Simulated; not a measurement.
**BN+ (quartet): correlated methods under varied settings**

Aim: run BN+ (quartet) at one geometry under a spread of methods and options, and see what each costs and gives.

Program: an electronic-structure code, Gaussian basis. Level of theory: the settings change from run to run. These are calculated values, not measurements.

18 further runs of the same task are left out: 5 that didn't finish, 13 set aside as unsound or not needed.

### Step 1. The geometry

The geometry is a PBE0/def2-TZVP stationary point (not a proven minimum) of the parent state, kept for this charge and spin.

2 atoms, charge 1, spin multiplicity 4.

Atoms are counted from 1 here; the program's logs count them from 0.

Bond lengths: B1–N2 1.315 Å.

Coordinates:

```tsv
atom	x (Å)	y (Å)	z (Å)
B1	0.0000	0.0000	0.0000
N2	0.0000	0.0000	1.3155
```

### Step 2. CASCI(5,4)/STO-3G

File in.yaml:

```yaml
crystal:
  periodic: [false, false, false]
  atoms:
    - {symbol: B, position_ang: [0.000000, 0.000000, 0.000000]}
    - {symbol: N, position_ang: [0.000000, 0.000000, 1.315453]}
basis:
  gaussian: {orbitals: STO-3G}
total_charge: 1
magnetization: {spin_polarized: false, initial_magnetization: 3}
correlation: {active_space: {window: {electrons: 5, orbitals: 4}, fixed_orbitals: true}}
```

Started as:

```bash
$ dft run in.yaml --threads 1 --pin off --events-out ev --progress --plain --max-ram 2393MiB
```

The program printed:

```text
Functional definition: HF
  name "HF"
  cite "Fock, Z. Phys. 61, 126 (1930) doi:10.1007/BF01340294"
  parent pbe
  exchange = exact_x
  correlation = 0
129 factors; integrals over basis functions are off by at most 4.8e-5 eV
mean field evaluation 1: about -2111.9377 eV, gradient 1.1e1 eV
mean field evaluation 2: about -2111.9530 eV, gradient 1.1e1 eV
mean field evaluation 4: about -2113.0287 eV, gradient 2.0e0 eV
mean field evaluation 8: about -2113.0822 eV, gradient 7.3e-2 eV
mean field evaluation 16: about -2112.4951 eV, gradient 3.7e0 eV
mean field evaluation 32: about -2112.0698 eV, gradient 1.1e-4 eV
mean field -2113.08220177 eV, -77.6543386163 hartree, gradient 5.2e-7 eV, S^2 3.750000; 5 other end points of the search recorded, 0 dependent functions left out
reference -2113.08220177 eV, -77.6543386163 hartree; 7, 4 occupied and 3, 6 virtual orbitals, 129 factors
state -2113.08220177 eV, -77.6543386163 hartree
Total energy: -2113.08220177 eV, -77.6543386163 hartree
```

Wall time 0.09 s (1 thread of Arm Neoverse V1, shared host).

From the report: 2 determinants; active occupations 2.00, 1.00, 1.00, 1.00. With so small a space the active step adds no correlation: the energy is the mean field's.

### Step 3. CASCI(5,8)/6-31G

File in.yaml:

```yaml
crystal:
  periodic: [false, false, false]
  atoms:
    - {symbol: B, position_ang: [0.000000, 0.000000, 0.000000]}
    - {symbol: N, position_ang: [0.000000, 0.000000, 1.315453]}
basis:
  gaussian: {orbitals: 6-31G}
total_charge: 1
magnetization: {spin_polarized: false, initial_magnetization: 3}
correlation: {active_space: {window: {electrons: 5, orbitals: 8}, fixed_orbitals: true}}
```

Same command.

The program printed:

```text
Functional definition: HF
  name "HF"
  cite "Fock, Z. Phys. 61, 126 (1930) doi:10.1007/BF01340294"
  parent pbe
  exchange = exact_x
  correlation = 0
258 factors; integrals over basis functions are off by at most 1.2e-4 eV
mean field evaluation 1: about -2136.9233 eV, gradient 2.0e1 eV
mean field evaluation 2: about -2136.9284 eV, gradient 2.0e1 eV
mean field evaluation 4: about -2138.5725 eV, gradient 3.2e0 eV
mean field evaluation 8: about -2138.6467 eV, gradient 6.0e-4 eV
mean field evaluation 16: about -2138.5299 eV, gradient 1.9e0 eV
mean field evaluation 32: about -2137.4484 eV, gradient 3.2e-4 eV
mean field -2138.64667725 eV, -78.5938157620 hartree, gradient 8.7e-6 eV, S^2 3.750000; 5 other end points of the search recorded, 0 dependent functions left out
reference -2138.64667725 eV, -78.5938157620 hartree; 7, 4 occupied and 11, 14 virtual orbitals, 258 factors
state -2139.06187159 eV, -78.6090738727 hartree
WARN: the results are in doubt because the space or a class takes a part of the degenerate orbitals at 7.4919 eV
Total energy: -2139.06187159 eV, -78.6090738727 hartree
In doubt: the space or a class takes a part of the degenerate orbitals at 7.4919 eV
```

Wall time 0.15 s (1 thread of Arm Neoverse V1, shared host).

From the report: 150 determinants; active occupations 1.97, 1.00, 1.00, 1.00, 0.02, 0.02, 0.00, 0.00. The program marks this result as in doubt; its last lines say why.

### Step 4. CASCI(3,5)/6-31G

Changes to in.yaml since step 3:

```diff
@@ -9,2 +9,2 @@
 magnetization: {spin_polarized: false, initial_magnetization: 3}
-correlation: {active_space: {window: {electrons: 5, orbitals: 8}, fixed_orbitals: true}}
+correlation: {active_space: {window: {electrons: 3, orbitals: 5}, fixed_orbitals: true}}
```

Launched as before.

The program printed:

```text
Functional definition: HF
  name "HF"
  cite "Fock, Z. Phys. 61, 126 (1930) doi:10.1007/BF01340294"
  parent pbe
  exchange = exact_x
  correlation = 0
258 factors; integrals over basis functions are off by at most 1.2e-4 eV
mean field evaluation 1: about -2136.9233 eV, gradient 2.0e1 eV
mean field evaluation 2: about -2136.9284 eV, gradient 2.0e1 eV
mean field evaluation 4: about -2138.5725 eV, gradient 3.2e0 eV
mean field evaluation 8: about -2138.6467 eV, gradient 6.0e-4 eV
mean field evaluation 16: about -2138.5299 eV, gradient 1.9e0 eV
mean field evaluation 32: about -2137.4484 eV, gradient 3.2e-4 eV
mean field -2138.64667725 eV, -78.5938157620 hartree, gradient 8.7e-6 eV, S^2 3.750000; 5 other end points of the search recorded, 0 dependent functions left out
reference -2138.64667725 eV, -78.5938157620 hartree; 7, 4 occupied and 11, 14 virtual orbitals, 258 factors
state -2138.75235490 eV, -78.5976993441 hartree
Total energy: -2138.75235490 eV, -78.5976993441 hartree
```

It took 0.12 s on 1 thread of Arm Neoverse V1, shared host.

From the report: 4 determinants; active occupations 1.00, 1.00, 1.00, 0.00, 0.00.

### Step 5. NEVPT2(5,4)/STO-3G

File in.yaml:

```yaml
crystal:
  periodic: [false, false, false]
  atoms:
    - {symbol: B, position_ang: [0.000000, 0.000000, 0.000000]}
    - {symbol: N, position_ang: [0.000000, 0.000000, 1.315453]}
basis:
  gaussian: {orbitals: STO-3G}
total_charge: 1
magnetization: {spin_polarized: false, initial_magnetization: 3}
correlation: {method: sc_nevpt2, electrons: all, active_space: {window: {electrons: 5, orbitals: 4}, states: [{multiplicity: 4, weights: [1, 1, 1]}]}}
accuracy: high
output: {forces: true}
```

Launched as before.

The program printed, cut to the lines that bear on the results:

```text
Functional definition: HF
  name "HF"
  cite "Fock, Z. Phys. 61, 126 (1930) doi:10.1007/BF01340294"
  parent pbe
[...]
149 factors; integrals over basis functions are off by at most 7.5e-9 eV
[...]
mean field -2113.08224566 eV, -77.6543402296 hartree, gradient 3.3e-8 eV, S^2 3.750000; 5 other end points of the search recorded, 0 dependent functions left out
reference -2113.08224566 eV, -77.6543402296 hartree; 7, 4 occupied and 3, 6 virtual orbitals, 149 factors
state -2113.02990261 eV, -77.6524166578 hartree
state -2112.00791790 eV, -77.6148594125 hartree
state -2112.00791790 eV, -77.6148594125 hartree
state -2113.02990261 eV, -77.6524166578 hartree; corrected -2114.02519733 eV, -77.6889930643 hartree
state -2112.00791790 eV, -77.6148594125 hartree; corrected -2113.22550956 eV, -77.6596050806 hartree
state -2112.00791790 eV, -77.6148594125 hartree; corrected -2113.22550956 eV, -77.6596050806 hartree
[...]
Total energy: -2113.49207215 eV, -77.6694010752 hartree
Atom 0 at     0.000000     0.000000     0.000000 Å, force    -0.000000    -0.000000    -4.597750 eV/Å
Atom 1 at     0.000000     0.000000     1.315453 Å, force     0.000000     0.000000     4.597750 eV/Å
Dipole moment:     0.000000     0.000000    -0.381697 e Å
```

Wall time 0.15 s (1 thread of Arm Neoverse V1, shared host).

From the report: 2 determinants; active occupations (of the averaged states) 1.33, 1.33, 1.33, 1.00.

### Step 6. MP2 on UHF/STO-3G

File in.yaml:

```yaml
crystal:
  periodic: [false, false, false]
  atoms:
    - {symbol: B, position_ang: [0.000000, 0.000000, 0.000000]}
    - {symbol: N, position_ang: [0.000000, 0.000000, 1.315453]}
basis:
  gaussian: {orbitals: STO-3G, fitting: {mean_field: def2-universal-jkfit}, point_charges: [{charge: -0.50, position_ang: [3.679, -0.575, -0.664]}]}
total_charge: 1
magnetization: {spin_polarized: true, initial_magnetization: 3}
hamiltonian: {pseudopotentials: {relativity: none}}
correlation: {method: mp2, electrons: outside_noble_gas}
output: {forces: true}
```

Same command.

The program printed, cut to the lines that bear on the results:

```text
Functional definition: HF
  name "HF"
  cite "Fock, Z. Phys. 61, 126 (1930) doi:10.1007/BF01340294"
  parent pbe
[...]
152 factors; integrals over basis functions are off by at most 4.4e-3 eV
[...]
mean field -2115.04843288 eV, -77.7265962770 hartree, gradient 2.6e-6 eV, S^2 3.752555; 9 other end points of the search recorded, 0 dependent functions left out
2 core orbitals not correlated: weight in the atoms' cores, before any rotation towards them, 1.000 or more for the frozen orbitals, at most 0.000 for the correlated occupied ones
reference -2115.04843288 eV, -77.7265962770 hartree; 5, 2 occupied and 3, 6 virtual orbitals, 152 factors
second order -1.00533146 eV of doubles, -0.00000000 eV of singles
[...]
Total energy: -2116.05376434 eV, -77.7635415269 hartree
Atom 0 at     0.000000     0.000000     0.000000 Å, force     0.400581    -0.062608   -10.641873 eV/Å
Atom 1 at     0.000000     0.000000     1.315453 Å, force     0.087773    -0.013718    10.522349 eV/Å
Dipole moment:     0.029265    -0.004574    -0.597024 e Å
```

Wall time 0.12 s (1 thread of Arm Neoverse V1, shared host).

From the report: ⟨S²⟩ of the determinant 3.753 (pure quartet: 3.75).

### Step 7. CASSCF(3,8)/cc-pVDZ

File in.yaml:

```yaml
crystal:
  periodic: [false, false, false]
  atoms:
    - {symbol: B, position_ang: [0.000000, 0.000000, 0.000000]}
    - {symbol: N, position_ang: [0.000000, 0.000000, 1.315453]}
basis:
  gaussian: {orbitals: cc-pVDZ}
total_charge: 1
magnetization: {spin_polarized: false, initial_magnetization: 3}
correlation: {active_space: {window: {electrons: 3, orbitals: 8}}}
```

Launched as before.

The program printed:

```text
Functional definition: HF
  name "HF"
  cite "Fock, Z. Phys. 61, 126 (1930) doi:10.1007/BF01340294"
  parent pbe
  exchange = exact_x
  correlation = 0
269 factors; integrals over basis functions are off by at most 1.2e-3 eV
mean field evaluation 1: about -2138.2664 eV, gradient 1.9e1 eV
mean field evaluation 2: about -2138.2684 eV, gradient 1.9e1 eV
mean field evaluation 4: about -2139.8239 eV, gradient 3.0e0 eV
mean field evaluation 8: about -2139.8964 eV, gradient 3.8e-4 eV
mean field evaluation 16: about -2139.7292 eV, gradient 3.0e0 eV
mean field evaluation 32: about -2138.3841 eV, gradient 3.0e-2 eV
mean field -2139.89643317 eV, -78.6397434449 hartree, gradient 2.7e-6 eV, S^2 3.750000; 5 other end points of the search recorded, 0 dependent functions left out
reference -2139.89643317 eV, -78.6397434449 hartree; 7, 4 occupied and 21, 24 virtual orbitals, 269 factors
state -2140.29645109 eV, -78.6544438324 hartree
Total energy: -2140.29645109 eV, -78.6544438324 hartree
```

It took 1.4 s on 1 thread of Arm Neoverse V1, shared host.

From the report: 56 determinants; active occupations 1.00, 0.99, 0.99, 0.01, 0.01, 0.00, 0.00, 0.00.

### Step 8. BCCD on ROHF/6-31G*

File in.yaml:

```yaml
crystal:
  periodic: [false, false, false]
  atoms:
    - {symbol: B, position_ang: [0.000000, 0.000000, 0.000000]}
    - {symbol: N, position_ang: [0.000000, 0.000000, 1.315453]}
basis:
  gaussian: {orbitals: "6-31G*"}
total_charge: 1
magnetization: {spin_polarized: false, initial_magnetization: 3}
hamiltonian: {pseudopotentials: {relativity: none}}
correlation: {method: bccd, electrons: valence}
```

The command is unchanged.

The program printed, cut to the lines that bear on the results:

```text
Functional definition: HF
  name "HF"
  cite "Fock, Z. Phys. 61, 126 (1930) doi:10.1007/BF01340294"
  parent pbe
[...]
279 factors; integrals over basis functions are off by at most 7.7e-4 eV
[...]
mean field -2139.73044403 eV, -78.6336434566 hartree, gradient 2.9e-6 eV, S^2 3.750000; 5 other end points of the search recorded, 0 dependent functions left out
determinant -2139.73044403 eV, -78.6336434566 hartree, with singles and doubles -2143.80155856 eV, -78.7832541561 hartree
determinant -2138.25537116 eV, -78.5794355285 hartree, with singles and doubles -2142.43538671 eV, -78.7330482668 hartree
2 core orbitals not correlated: weight in the atoms' cores, before any rotation towards them, 1.000 or more for the frozen orbitals, at most 0.000 for the correlated occupied ones
reference -2139.73044403 eV, -78.6336434566 hartree; 5, 2 occupied and 23, 26 virtual orbitals, 279 factors
second order -3.37635677 eV of doubles, -0.06726324 eV of singles
cycle   1  -4.06370305 eV  change    7.4e-3 eV  update   1.1e-2
[...]
cycle   9  -4.06141040 eV  change    2.9e-6 eV  update   4.9e-6
Total energy: -2143.79185443 eV, -78.7828975359 hartree
```

Wall time 0.7 s (1 thread of Arm Neoverse V1, shared host).

From the report: correlation -4.0614 eV; largest double amplitude 0.05.

### Step 9. BCCD(T)/aug-cc-pVDZ

File in.yaml:

```yaml
crystal:
  periodic: [false, false, false]
  atoms:
    - {symbol: B, position_ang: [0.000000, 0.000000, 0.000000]}
    - {symbol: N, position_ang: [0.000000, 0.000000, 1.315453]}
basis:
  gaussian: {orbitals: aug-cc-pVDZ}
total_charge: 1
magnetization: {spin_polarized: true, initial_magnetization: 3}
hamiltonian: {xc: {name: PBE0}}
correlation: {method: bccd_t, electrons: outside_noble_gas}
scf: {lower_state_search: off}
output: {forces: true}
```

Same command.

The program printed, cut to the lines that bear on the results:

```text
Functional definition: PBE0
  name "PBE0"
  cite "Adamo & Barone, J. Chem. Phys. 110, 6158 (1999) doi:10.1063/1.478522"
  cite "Perdew, Burke & Ernzerhof, Phys. Rev. Lett. 77, 3865 (1996) doi:10.1103/PhysRevLett.77.3865"
  parent pbe
[...]
460 factors; integrals over basis functions are off by at most 6.4e-4 eV
[...]
mean field -2146.95373648 eV, -78.8990945580 hartree, gradient 5.4e-6 eV, S^2 3.752532; 0 other end points of the search recorded, 0 dependent functions left out
2 core orbitals not correlated: weight in the atoms' cores, before any rotation towards them, 1.000 or more for the frozen orbitals, at most 0.000 for the correlated occupied ones
reference -2139.87960390 eV, -78.6391249808 hartree; 5, 2 occupied and 39, 42 virtual orbitals, 460 factors
second order -3.51546440 eV of doubles, -0.12209873 eV of singles
cycle   1  -3.95734641 eV  change   -3.2e-1 eV  update   5.5e-2
[...]
cycle  14  -4.13008255 eV  change    5.9e-7 eV  update   2.7e-7
perturbative correction -0.13004165 eV, -0.0047789426 hartree
[...]
Total energy: -2144.13972810 eV, -78.7956816576 hartree
Atom 0 at     0.000000     0.000000     0.000000 Å, force     0.000000     0.000000    -6.836586 eV/Å
Atom 1 at     0.000000     0.000000     1.315453 Å, force    -0.000000    -0.000000     6.836586 eV/Å
Dipole moment:     0.000000    -0.000000    -0.559182 e Å
Checks for a lower state left out: starts, cluster_reference, orbital_swaps, neighbouring_geometries, increment
```

Run time: 4.2 s. Hardware: 1 thread of Arm Neoverse V1, shared host.

From the report: ⟨S²⟩ of the determinant 3.753 (pure quartet: 3.75); correlation -4.2601 eV; largest double amplitude 0.05.

### Step 10. CCSD(T) on UHF/def2-SVPD

File in.yaml:

```yaml
crystal:
  periodic: [false, false, false]
  atoms:
    - {symbol: B, position_ang: [0.000000, 0.000000, 0.000000]}
    - {symbol: N, position_ang: [0.000000, 0.000000, 1.315453]}
basis:
  gaussian: {orbitals: def2-SVPD}
total_charge: 1
magnetization: {spin_polarized: true, initial_magnetization: 3}
correlation: {method: ccsd_t, electrons: outside_noble_gas}
accuracy: high
output: {forces: true}
```

Same command.

The program printed, cut to the lines that bear on the results:

```text
Functional definition: HF
  name "HF"
  cite "Fock, Z. Phys. 61, 126 (1930) doi:10.1007/BF01340294"
  parent pbe
[...]
771 factors; integrals over basis functions are off by at most 3.1e-9 eV
[...]
mean field -2137.99109509 eV, -78.5697235621 hartree, gradient 1.7e-8 eV, S^2 3.756142; 7 other end points of the search recorded, 0 dependent functions left out
determinant -2137.99109509 eV, -78.5697235621 hartree, with singles and doubles -2141.94642478 eV, -78.7150792474 hartree
determinant -2136.68901677 eV, -78.5218730666 hartree, with singles and doubles -2140.80720849 eV, -78.6732138208 hartree
2 core orbitals not correlated: weight in the atoms' cores, before any rotation towards them, 1.000 or more for the frozen orbitals, at most 0.000 for the correlated occupied ones
reference -2137.99109509 eV, -78.5697235621 hartree; 5, 2 occupied and 33, 36 virtual orbitals, 771 factors
second order -3.35979429 eV of doubles, -0.00000000 eV of singles
cycle   1  -3.96891341 eV  change   -1.8e-1 eV  update   1.9e-2
[...]
cycle  22  -3.99847834 eV  change   1.9e-10 eV  update  3.9e-10
perturbative correction -0.12178533 eV, -0.0044755284 hartree
[...]
Total energy: -2142.11135876 eV, -78.7211404592 hartree
Atom 0 at     0.000000     0.000000     0.000000 Å, force    -0.000000     0.000000    -6.395433 eV/Å
Atom 1 at     0.000000     0.000000     1.315453 Å, force     0.000000    -0.000000     6.395433 eV/Å
Dipole moment:    -0.000000     0.000000    -0.569708 e Å
```

Wall time 4.3 s (1 thread of Arm Neoverse V1, shared host).

From the report: ⟨S²⟩ of the determinant 3.756 (pure quartet: 3.75); correlation -4.1203 eV; T1 0.026; largest double amplitude 0.05.

### Step 11. All runs side by side

Where basis and cores are those of an earlier FCI/6-31G run (-2141.2918 eV), and the state is the same kind, the miss against it is given. † marks a result that the program doubts.

```tsv
level	correlated	functions	energy (eV)	from FCI (meV)	time
CASCI(5,4)/STO-3G		10	-2113.0822		0.09 s
CASCI(5,8)/6-31G †		18	-2139.0619	2229.9	0.15 s
CASCI(3,5)/6-31G		18	-2138.7524	2539.4	0.12 s
NEVPT2(5,4)/STO-3G (mean of several states)	all	10	-2113.4921		0.15 s
MP2 on UHF/STO-3G (beside a point charge)	outside noble gas	10	-2116.0538		0.12 s
CASSCF(3,8)/cc-pVDZ		28	-2140.2965		1.4 s
BCCD on ROHF/6-31G*	valence	30	-2143.7919		0.7 s
BCCD(T)/aug-cc-pVDZ (on PBE0 orbitals)	outside noble gas	46	-2144.1397		4.2 s
CCSD(T) on UHF/def2-SVPD	outside noble gas	40	-2142.1114		4.3 s
```

### Step 12. Outcome

```
quantity                            value
    runs                                9
quickest        CASCI(5,4)/STO-3G, 0.09 s
 slowest  CCSD(T) on UHF/def2-SVPD, 4.3 s
```

Total energies in different bases, with other cores or another treatment of relativity can't be set against each other. CCSD(T) on UHF/def2-SVPD took 48 times as long as CASCI(5,4)/STO-3G; the jobs differ in more than the method. Hartree-Fock, CASSCF and CASCI lack dynamic correlation by design.
